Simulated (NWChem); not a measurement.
# C2H3F (SMILES C=CF): B3LYP/aug-cc-pVDZ

Wanted: the energy of C2H3F. 

The calculation is run with NWChem 7.3.0.

19 further runs of the same task are left out: 19 set aside as unsound or not needed.

**1. The molecule**

C2H3F has 6 atoms, charge 0, and is taken as a singlet. SMILES: `C=CF`. The coordinates come from a PBE0-D4/def2-TZVP relaxation.

Bond lengths: C1–C2 1.316 Å, C2–F3 1.336 Å, C1–H4 1.082 Å, C1–H5 1.081 Å, C2–H6 1.084 Å. Angles: C1–C2–F3 122.3°, C1–C2–H6 125.7°, F3–C2–H6 112.0°, C2–C1–H4 121.6°, C2–C1–H5 119.2°, H4–C1–H5 119.2°.

**2. The energy at B3LYP/aug-cc-pVDZ**

input.nw reads:

```
start input
memory 2200 mb
geometry units angstrom noautosym nocenter noautoz
  C    -0.536200    0.076400   -0.442800
  C     0.490000   -0.016300    0.376600
  F     0.966200   -1.192400    0.795500
  H    -1.043900   -0.803300   -0.816600
  H    -0.880200    1.054100   -0.749700
  H     1.046100    0.817400    0.790700
end
basis "ao basis" spherical bse
  C library aug-cc-pVDZ
  F library aug-cc-pVDZ
  H library aug-cc-pVDZ
end
dft
  xc b3lyp
  grid fine
  convergence energy 1e-06
  iterations 100
  mulliken
  noprint "final vectors analysis"
end
task dft
```

Command:

```console
$ nwchem input.nw > input.out
```

What values should one expect? Wanted: total energy; dipole moment.

**Answer.** As computed:

At B3LYP/aug-cc-pVDZ:

```
     quantity          value
 total energy  -177.84922 Eh
dipole moment         1.36 D
```

**Reading.** The measured dipole moment is 1.43 D (NIST CCCBDB); the computed value is 0.07 D (5 %) too low.

**Sources of the measured values.**

NIST CCCBDB quotes, for the gas: dipole moment 1.43 D.

Cost: the NWChem run behind this (6 atoms in its input) took 12 s of wall time on one thread of Intel Xeon Platinum 8581C (Emerald Rapids). The host was shared with other jobs.
